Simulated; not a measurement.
# AlH₃ (triplet): one geometry, many settings at distance Al1–H3 = 3.981 Å

What do other methods and options give for AlH₃ (triplet) at this geometry, and how long do they take?

Program: an electronic-structure code, Gaussian basis. Level of theory: the settings change from run to run. These are calculated values, not measurements.

14 further runs of the same task are left out: 1 for a mislabelled method, 8 that didn't finish, 5 set aside as unsound or not needed.

### 1 The geometry

The geometry derives from a PBE0/def2-TZVP stationary point (not a proven minimum). One bond is set to the value named and the two fragments are kept rigid.

4 atoms, charge 0, spin multiplicity 3.

Atoms are counted from 1 here; the program's logs count them from 0.

Bond lengths: Al1–H2 1.590 Å, Al1–H4 1.843 Å. Angles: H2–Al1–H4 101.8°.

### 2 CISD/cc-pVDZ

Contents of in.yaml:

```yaml
crystal:
  periodic: [false, false, false]
  atoms:
    - {symbol: Al, position_ang: [-0.016394, 0.089386, -0.163939]}
    - {symbol: H, position_ang: [-0.016394, -1.357436, -0.822288]}
    - {symbol: H, position_ang: [0.892292, -0.740531, 3.622073]}
    - {symbol: H, position_ang: [-0.437044, -0.294800, 1.588685]}
basis:
  gaussian: {orbitals: cc-pVDZ}
magnetization: {spin_polarized: false, initial_magnetization: 2}
correlation: {active_space: {ras: {orbitals: [2, 2, 24], electrons: 6, max_holes: 2, max_particles: 2}, fixed_orbitals: true}}
scf: {lower_state_search: off}
output: {forces: true}
```

Command:

```bash
dft run in.yaml --threads 1 --pin off --events-out ev --progress --plain --max-ram 2393MiB
```

Output:

```text
Functional definition: HF
  name "HF"
  cite "Fock, Z. Phys. 61, 126 (1930) doi:10.1007/BF01340294"
  parent pbe
  exchange = exact_x
  correlation = 0
these checks for a lower state are left out or cut short: starts, cluster_reference, orbital_swaps, neighbouring_geometries, increment
310 factors; integrals over basis functions are off by at most 9.8e-4 eV
mean field evaluation 1: about -6624.9976 eV, gradient 8.2e0 eV
mean field evaluation 2: about -6624.9995 eV, gradient 8.2e0 eV
mean field evaluation 4: about -6626.1455 eV, gradient 1.2e0 eV
mean field evaluation 8: about -6626.1738 eV, gradient 2.2e-4 eV
mean field -6626.17383940 eV, -243.5073972159 hartree, gradient 2.1e-6 eV, S^2 2.000000; 0 other end points of the search recorded, 0 dependent functions left out
reference -6626.17383940 eV, -243.5073972159 hartree; 9, 7 occupied and 24, 26 virtual orbitals, 310 factors
state -6628.25485947 eV, -243.5838732929 hartree
the calculation of the forces begins
Total energy: -6628.25485947 eV, -243.5838732929 hartree
Atom 0 at    -0.016394     0.089386    -0.163939 Å, force    -0.539714    -0.769560     2.122466 eV/Å
Atom 1 at    -0.016394    -1.357436    -0.822288 Å, force     0.110047    -0.006220    -0.521150 eV/Å
Atom 2 at     0.892292    -0.740531     3.622073 Å, force     0.041411    -0.012349     0.068610 eV/Å
Atom 3 at    -0.437044    -0.294800     1.588685 Å, force     0.388256     0.788128    -1.669926 eV/Å
Dipole moment:     0.058782     0.212153    -0.220261 e Å
Checks for a lower state left out: starts, cluster_reference, orbital_swaps, neighbouring_geometries, increment
```

It took 0.45 s on 1 thread of Arm Neoverse V2, shared host.

From the report: 23,248 determinants.

### 3 CCSDT(Q)/B on ROHF/cc-pVDZ

Edit in.yaml of step 2 so:

```diff
@@ -10,4 +10,3 @@
 magnetization: {spin_polarized: false, initial_magnetization: 2}
-correlation: {active_space: {ras: {orbitals: [2, 2, 24], electrons: 6, max_holes: 2, max_particles: 2}, fixed_orbitals: true}}
-scf: {lower_state_search: off}
-output: {forces: true}
+correlation: {method: ccsdt_q_b, electrons: outside_noble_gas}
+accuracy: high
```

The command is unchanged.

Output:

```text
Functional definition: HF
  name "HF"
  cite "Fock, Z. Phys. 61, 126 (1930) doi:10.1007/BF01340294"
  parent pbe
  exchange = exact_x
  correlation = 0
656 factors; integrals over basis functions are off by at most 3.9e-9 eV
mean field evaluation 1: about -6624.9974 eV, gradient 8.2e0 eV
mean field evaluation 2: about -6624.9995 eV, gradient 8.2e0 eV
mean field evaluation 4: about -6626.1453 eV, gradient 1.2e0 eV
mean field evaluation 8: about -6626.1739 eV, gradient 2.2e-4 eV
mean field evaluation 16: about -6626.1433 eV, gradient 1.2e0 eV
mean field evaluation 32: about -6623.5722 eV, gradient 3.0e-1 eV
mean field evaluation 64: about -6618.3818 eV, gradient 9.9e-4 eV
mean field -6626.17387632 eV, -243.5073985726 hartree, gradient 2.3e-8 eV, S^2 2.000000; 2 other end points of the search recorded, 0 dependent functions left out
determinant -6626.17387632 eV, -243.5073985726 hartree, with singles and doubles -6628.30547334 eV, -243.5857333185 hartree
determinant -6623.56677697 eV, -243.4115894389 hartree, with singles and doubles -6626.13581836 eV, -243.5059999686 hartree
5 core orbitals not correlated: weight in the atoms' cores, before any rotation towards them, 1.000 or more for the frozen orbitals, at most 0.000 for the correlated occupied ones
reference -6626.17387632 eV, -243.5073985726 hartree; 4, 2 occupied and 24, 26 virtual orbitals, 656 factors
second order -1.54827640 eV of doubles, -0.01816326 eV of singles
cycle   1  -1.94162972 eV  change   -3.7e-1 eV  update   5.7e-2
cycle   2  -2.15708413 eV  change   -2.2e-1 eV  update   2.8e-2
cycle   3  -2.17994933 eV  change   -2.3e-2 eV  update   1.1e-2
cycle   4  -2.18562519 eV  change   -5.7e-3 eV  update   4.4e-3
cycle   5  -2.18433499 eV  change    1.3e-3 eV  update   2.1e-3
cycle   6  -2.18462892 eV  change   -2.9e-4 eV  update   9.6e-4
cycle   7  -2.18523103 eV  change   -6.0e-4 eV  update   4.7e-4
cycle   8  -2.18516199 eV  change    6.9e-5 eV  update   2.6e-4
cycle   9  -2.18502357 eV  change    1.4e-4 eV  update   1.3e-4
cycle  10  -2.18506912 eV  change   -4.6e-5 eV  update   6.8e-5
cycle  11  -2.18508725 eV  change   -1.8e-5 eV  update   4.5e-5
cycle  12  -2.18510339 eV  change   -1.6e-5 eV  update   3.1e-5
cycle  13  -2.18508015 eV  change    2.3e-5 eV  update   1.9e-5
cycle  14  -2.18507054 eV  change    9.6e-6 eV  update   1.0e-5
cycle  15  -2.18507521 eV  change   -4.7e-6 eV  update   5.4e-6
cycle  16  -2.18507957 eV  change   -4.4e-6 eV  update   2.8e-6
cycle  17  -2.18508021 eV  change   -6.4e-7 eV  update   1.4e-6
cycle  18  -2.18507930 eV  change    9.1e-7 eV  update   7.7e-7
cycle  19  -2.18507892 eV  change    3.8e-7 eV  update   3.8e-7
cycle  20  -2.18507889 eV  change    3.6e-8 eV  update   2.3e-7
cycle  21  -2.18507891 eV  change   -2.7e-8 eV  update   1.7e-7
cycle  22  -2.18507890 eV  change    1.6e-8 eV  update   8.5e-8
cycle  23  -2.18507887 eV  change    3.2e-8 eV  update   5.4e-8
cycle  24  -2.18507886 eV  change    2.6e-9 eV  update   2.8e-8
cycle  25  -2.18507887 eV  change   -7.0e-9 eV  update   2.0e-8
cycle  26  -2.18507889 eV  change   -1.9e-8 eV  update   2.0e-8
cycle  27  -2.18507890 eV  change   -6.9e-9 eV  update   1.2e-8
cycle  28  -2.18507890 eV  change   -4.7e-9 eV  update   8.0e-9
cycle  29  -2.18507890 eV  change   6.4e-10 eV  update   5.1e-9
cycle  30  -2.18507890 eV  change    1.9e-9 eV  update   2.6e-9
cycle  31  -2.18507890 eV  change   9.3e-10 eV  update   1.2e-9
cycle  32  -2.18507890 eV  change  -9.9e-12 eV  update  5.8e-10
perturbative correction -0.00047086 eV, -0.0000173038 hartree
Total energy: -6628.35942607 eV, -243.5877160448 hartree
```

Wall time 4.4 s (1 thread of Arm Neoverse V2, shared host).

From the report: correlation -2.1855 eV; T1 0.025; largest double amplitude 0.04.

### 4 BCCD(T) on UHF/cc-pVDZ

Edit in.yaml of step 3 so:

```diff
@@ -9,4 +9,5 @@
   gaussian: {orbitals: cc-pVDZ}
-magnetization: {spin_polarized: false, initial_magnetization: 2}
-correlation: {method: ccsdt_q_b, electrons: outside_noble_gas}
+magnetization: {spin_polarized: true, initial_magnetization: 2}
+correlation: {method: bccd_t, electrons: valence}
 accuracy: high
+scf: {lower_state_search: off}
```

Same command.

Output:

```text
Functional definition: HF
  name "HF"
  cite "Fock, Z. Phys. 61, 126 (1930) doi:10.1007/BF01340294"
  parent pbe
  exchange = exact_x
  correlation = 0
these checks for a lower state are left out or cut short: stability, starts, cluster_reference, orbital_swaps, neighbouring_geometries, increment
656 factors; integrals over basis functions are off by at most 3.9e-9 eV
mean field evaluation 1: about -6625.0601 eV, gradient 7.3e0 eV
mean field evaluation 2: about -6625.0624 eV, gradient 7.3e0 eV
mean field evaluation 4: about -6626.1880 eV, gradient 8.2e-1 eV
mean field evaluation 8: about -6626.2103 eV, gradient 2.3e-3 eV
mean field -6626.21031812 eV, -243.5087377842 hartree, gradient 2.7e-8 eV, S^2 2.007748; 0 other end points of the search recorded, 0 dependent functions left out
5 core orbitals not correlated: weight in the atoms' cores, before any rotation towards them, 1.000 or more for the frozen orbitals, at most 0.000 for the correlated occupied ones
reference -6626.21031812 eV, -243.5087377842 hartree; 4, 2 occupied and 24, 26 virtual orbitals, 656 factors
second order -1.53715104 eV of doubles, -0.00000000 eV of singles
cycle   1  -1.91579500 eV  change   -3.8e-1 eV  update   5.4e-2
cycle   2  -2.09018399 eV  change   -1.7e-1 eV  update   2.4e-2
cycle   3  -2.09429795 eV  change   -4.1e-3 eV  update   8.0e-3
cycle   4  -2.09555111 eV  change   -1.3e-3 eV  update   2.4e-3
cycle   5  -2.09493444 eV  change    6.2e-4 eV  update   1.1e-3
cycle   6  -2.09510225 eV  change   -1.7e-4 eV  update   5.2e-4
cycle   7  -2.09540180 eV  change   -3.0e-4 eV  update   2.2e-4
cycle   8  -2.09531319 eV  change    8.9e-5 eV  update   1.2e-4
cycle   9  -2.09528776 eV  change    2.5e-5 eV  update   6.2e-5
cycle  10  -2.09531392 eV  change   -2.6e-5 eV  update   2.6e-5
cycle  11  -2.09532028 eV  change   -6.4e-6 eV  update   1.1e-5
cycle  12  -2.09531617 eV  change    4.1e-6 eV  update   5.2e-6
cycle  13  -2.09531301 eV  change    3.2e-6 eV  update   2.5e-6
cycle  14  -2.09531383 eV  change   -8.2e-7 eV  update   1.5e-6
cycle  15  -2.09531460 eV  change   -7.7e-7 eV  update   7.6e-7
cycle  16  -2.09531459 eV  change    1.4e-8 eV  update   3.8e-7
cycle  17  -2.09531443 eV  change    1.6e-7 eV  update   1.9e-7
cycle  18  -2.09531437 eV  change    6.0e-8 eV  update   9.3e-8
cycle  19  -2.09531438 eV  change   -1.7e-8 eV  update   5.4e-8
cycle  20  -2.09531438 eV  change    1.9e-9 eV  update   3.5e-8
cycle  21  -2.09531440 eV  change   -1.7e-8 eV  update   2.4e-8
cycle  22  -2.09531441 eV  change   -6.8e-9 eV  update   1.6e-8
cycle  23  -2.09531441 eV  change   -8.3e-9 eV  update   4.6e-8
cycle  24  -2.09531442 eV  change   -3.0e-9 eV  update   1.6e-8
cycle  25  -2.09531442 eV  change    1.7e-9 eV  update   5.6e-9
cycle  26  -2.09531441 eV  change   7.0e-10 eV  update   2.4e-9
cycle  27  -2.09531441 eV  change   3.0e-10 eV  update   1.0e-9
cycle  28  -2.09531441 eV  change   1.0e-10 eV  update  4.1e-10
perturbative correction -0.03792320 eV, -0.0013936518 hartree
Total energy: -6628.34355573 eV, -243.5871328205 hartree
Checks for a lower state left out: stability, starts, cluster_reference, orbital_swaps, neighbouring_geometries, increment
```

It took 0.72 s on 1 thread of Arm Neoverse V2, shared host.

From the report: ⟨S²⟩ of the determinant 2.008 (pure triplet: 2.00); correlation -2.1332 eV; largest double amplitude 0.04.

### 5 MRCISD+Q(2,5)/cc-pVDZ

Edit in.yaml of step 4 so:

```diff
@@ -9,5 +9,4 @@
   gaussian: {orbitals: cc-pVDZ}
-magnetization: {spin_polarized: true, initial_magnetization: 2}
-correlation: {method: bccd_t, electrons: valence}
+magnetization: {spin_polarized: false, initial_magnetization: 2}
+correlation: {method: fic_mrcisd_q, electrons: outside_noble_gas, active_space: {window: {electrons: 2, orbitals: 5}}}
 accuracy: high
-scf: {lower_state_search: off}
```

Launched as before.

Output:

```text
Functional definition: HF
  name "HF"
  cite "Fock, Z. Phys. 61, 126 (1930) doi:10.1007/BF01340294"
  parent pbe
  exchange = exact_x
  correlation = 0
656 factors; integrals over basis functions are off by at most 3.9e-9 eV
mean field evaluation 1: about -6624.9974 eV, gradient 8.2e0 eV
mean field evaluation 2: about -6624.9995 eV, gradient 8.2e0 eV
mean field evaluation 4: about -6626.1453 eV, gradient 1.2e0 eV
mean field evaluation 8: about -6626.1739 eV, gradient 2.2e-4 eV
mean field evaluation 16: about -6623.2148 eV, gradient 6.7e0 eV
mean field -6626.17387632 eV, -243.5073985726 hartree, gradient 2.3e-8 eV, S^2 2.000000; 1 other end points of the search recorded, 0 dependent functions left out
reference -6626.17387632 eV, -243.5073985726 hartree; 9, 7 occupied and 24, 26 virtual orbitals, 656 factors
state -6626.17513902 eV, -243.5074449761 hartree
contracted CI cycle   1: correlation 0.00000000 eV, 0.0000000000 hartree, residual 9.88e0 eV
contracted CI cycle   2: correlation -1.97244717 eV, -0.0724860965 hartree, residual 1.85e0 eV
contracted CI cycle   3: correlation -2.05879032 eV, -0.0756591487 hartree, residual 6.22e-1 eV
contracted CI cycle   4: correlation -2.06960023 eV, -0.0760564058 hartree, residual 2.74e-1 eV
contracted CI cycle   5: correlation -2.07145646 eV, -0.0761246207 hartree, residual 9.89e-2 eV
contracted CI cycle   6: correlation -2.07171185 eV, -0.0761340062 hartree, residual 4.43e-2 eV
contracted CI cycle   7: correlation -2.07175947 eV, -0.0761357563 hartree, residual 2.02e-2 eV
contracted CI cycle   8: correlation -2.07177063 eV, -0.0761361662 hartree, residual 9.37e-3 eV
contracted CI cycle   9: correlation -2.07177350 eV, -0.0761362719 hartree, residual 4.86e-3 eV
contracted CI cycle  10: correlation -2.07177409 eV, -0.0761362935 hartree, residual 2.21e-3 eV
contracted CI cycle  11: correlation -2.07177420 eV, -0.0761362974 hartree, residual 9.36e-4 eV
contracted CI cycle  12: correlation -2.07177421 eV, -0.0761362980 hartree, residual 3.56e-4 eV
contracted CI cycle  13: correlation -2.07177422 eV, -0.0761362982 hartree, residual 1.28e-4 eV
contracted CI cycle  14: correlation -2.07177422 eV, -0.0761362982 hartree, residual 4.74e-5 eV
contracted CI cycle  15: correlation -2.07177422 eV, -0.0761362982 hartree, residual 1.69e-5 eV
contracted CI cycle  16: correlation -2.07177422 eV, -0.0761362982 hartree, residual 6.79e-6 eV
contracted CI cycle  17: correlation -2.07177422 eV, -0.0761362982 hartree, residual 2.77e-6 eV
contracted CI cycle  18: correlation -2.07177422 eV, -0.0761362982 hartree, residual 1.18e-6 eV
state -6626.17513902 eV, -243.5074449761 hartree; corrected -6628.37782569 eV, -243.5883922184 hartree
WARN: 3 active orbitals are nearly empty or full. The corrections depend on them more than the energy does, and are more stable in an active space without them
Total energy: -6628.37782569 eV, -243.5883922184 hartree
```

Run time: 2.3 s. Hardware: 1 thread of Arm Neoverse V2, shared host.

From the report: 25 determinants; active occupations 1.00, 1.00, 0.00, 0.00, 0.00. The report marks this result as in doubt.

### 6 CCSDT/aug-cc-pVDZ

Contents of in.yaml:

```yaml
crystal:
  periodic: [false, false, false]
  atoms:
    - {symbol: Al, position_ang: [-0.016394, 0.089386, -0.163939]}
    - {symbol: H, position_ang: [-0.016394, -1.357436, -0.822288]}
    - {symbol: H, position_ang: [0.892292, -0.740531, 3.622073]}
    - {symbol: H, position_ang: [-0.437044, -0.294800, 1.588685]}
basis:
  gaussian: {orbitals: aug-cc-pVDZ, point_charges: [{charge: 1.00, position_ang: [3.797, 0.405, 0.374]}]}
magnetization: {spin_polarized: true, initial_magnetization: 2}
hamiltonian: {xc: {name: B3LYP}}
correlation: {method: ccsdt, electrons: valence}
```

The command is unchanged.

Output:

```text
Functional definition: B3LYP
  name "B3LYP"
  cite "Stephens, Devlin, Chabalowski & Frisch, J. Phys. Chem. 98, 11623 (1994) doi:10.1021/j100096a001"
  cite "Becke, Phys. Rev. A 38, 3098 (1988) doi:10.1103/PhysRevA.38.3098"
  cite "Lee, Yang & Parr, Phys. Rev. B 37, 785 (1988) doi:10.1103/PhysRevB.37.785"
  cite "Vosko, Wilk & Nusair, Can. J. Phys. 58, 1200 (1980) doi:10.1139/p80-159"
  parameter a0 = 0.2
  parameter ax = 0.72
  parameter ac = 0.81
  exchange = (1 - a0 - ax)*slater_x + ax*b88_x + a0*exact_x
  correlation = (1 - ac)*vwn_rpa_c + ac*lyp_c
923 factors; integrals over basis functions are off by at most 2.5e-7 eV
mean field evaluation 1: about -6640.5488 eV, gradient 9.0e0 eV
mean field evaluation 2: about -6640.5466 eV, gradient 9.0e0 eV
mean field evaluation 4: about -6641.4990 eV, gradient 9.1e-1 eV
mean field evaluation 8: about -6641.5110 eV, gradient 1.5e-2 eV
mean field evaluation 16: about -6641.5110 eV, gradient 2.5e-5 eV
mean field -6641.51096471 eV, -244.0710261753 hartree, gradient 3.1e-6 eV, S^2 2.004383; 0 other end points of the search recorded, 0 dependent functions left out
5 core orbitals not correlated: weight in the atoms' cores, before any rotation towards them, 1.000 or more for the frozen orbitals, at most 0.000 for the correlated occupied ones
reference -6625.92126583 eV, -243.4981153087 hartree; 4, 2 occupied and 45, 47 virtual orbitals, 923 factors
second order -1.78827381 eV of doubles, -0.13477099 eV of singles
cycle   1  -2.30818807 eV  change   -3.9e-1 eV  update   5.8e-2
cycle   2  -2.52346997 eV  change   -2.2e-1 eV  update   2.6e-2
cycle   3  -2.53557293 eV  change   -1.2e-2 eV  update   8.7e-3
cycle   4  -2.54402384 eV  change   -8.5e-3 eV  update   4.8e-3
cycle   5  -2.54429898 eV  change   -2.8e-4 eV  update   1.9e-3
cycle   6  -2.54398101 eV  change    3.2e-4 eV  update   1.2e-3
cycle   7  -2.54452897 eV  change   -5.5e-4 eV  update   7.2e-4
cycle   8  -2.54483363 eV  change   -3.0e-4 eV  update   4.2e-4
cycle   9  -2.54471066 eV  change    1.2e-4 eV  update   2.6e-4
cycle  10  -2.54465156 eV  change    5.9e-5 eV  update   1.6e-4
cycle  11  -2.54468593 eV  change   -3.4e-5 eV  update   1.0e-4
cycle  12  -2.54472845 eV  change   -4.3e-5 eV  update   6.6e-5
cycle  13  -2.54475091 eV  change   -2.2e-5 eV  update   4.6e-5
cycle  14  -2.54472246 eV  change    2.8e-5 eV  update   2.9e-5
cycle  15  -2.54470689 eV  change    1.6e-5 eV  update   1.6e-5
cycle  16  -2.54470749 eV  change   -6.0e-7 eV  update   8.9e-6
cycle  17  -2.54471075 eV  change   -3.3e-6 eV  update   5.6e-6
cycle  18  -2.54471202 eV  change   -1.3e-6 eV  update   3.4e-6
cycle  19  -2.54471096 eV  change    1.1e-6 eV  update   2.3e-6
cycle  20  -2.54471034 eV  change    6.2e-7 eV  update   1.3e-6
cycle  21  -2.54471036 eV  change   -2.0e-8 eV  update   7.4e-7
Total energy: -6628.46597620 eV, -243.5916316896 hartree
```

Run time: 20 s. Hardware: 1 thread of Arm Neoverse V2, shared host; peak memory 0.33 GiB.

From the report: ⟨S²⟩ of the determinant 2.004 (pure triplet: 2.00); correlation -2.5447 eV; T1 0.024; largest double amplitude 0.03. The orbitals are Kohn-Sham ones, so correlation energy and T1 don't compare with those on Hartree-Fock orbitals.

### 7 The runs in one table

Where basis and cores are those of an earlier FCI/cc-pVDZ run (-6628.3595 eV), and the state is the same kind, the miss against it is given. † marks a result that the program doubts.

| level | correlated | functions | energy (eV) | from FCI (meV) | time |
| --- | --- | --- | --- | --- | --- |
| CISD/cc-pVDZ | outside noble gas | 33 | -6628.2549 | 104.7 | 0.45 s |
| CCSDT(Q)/B on ROHF/cc-pVDZ | outside noble gas | 33 | -6628.3594 | 0.1 | 4.4 s |
| BCCD(T) on UHF/cc-pVDZ | valence | 33 | -6628.3436 | 16.0 | 0.72 s |
| MRCISD+Q(2,5)/cc-pVDZ † | outside noble gas | 33 | -6628.3778 | -18.3 | 2.3 s |
| CCSDT/aug-cc-pVDZ (beside a point charge, on B3LYP orbitals) | valence | 54 | -6628.4660 |  | 20 s |

### 8 What came out

| quantity | value |
| --- | --- |
| runs | 5 |
| quickest | CISD/cc-pVDZ, 0.45 s |
| slowest | CCSDT/aug-cc-pVDZ (beside a point charge, on B3LYP orbitals), 20 s |

**Reading.** Total energies in different bases, with other cores or another treatment of relativity can't be set against each other. CCSDT/aug-cc-pVDZ (beside a point charge, on B3LYP orbitals) took 45 times as long as CISD/cc-pVDZ; the jobs differ in more than the method. Among the correlated runs with a miss given, it spans -18 to +105 meV.
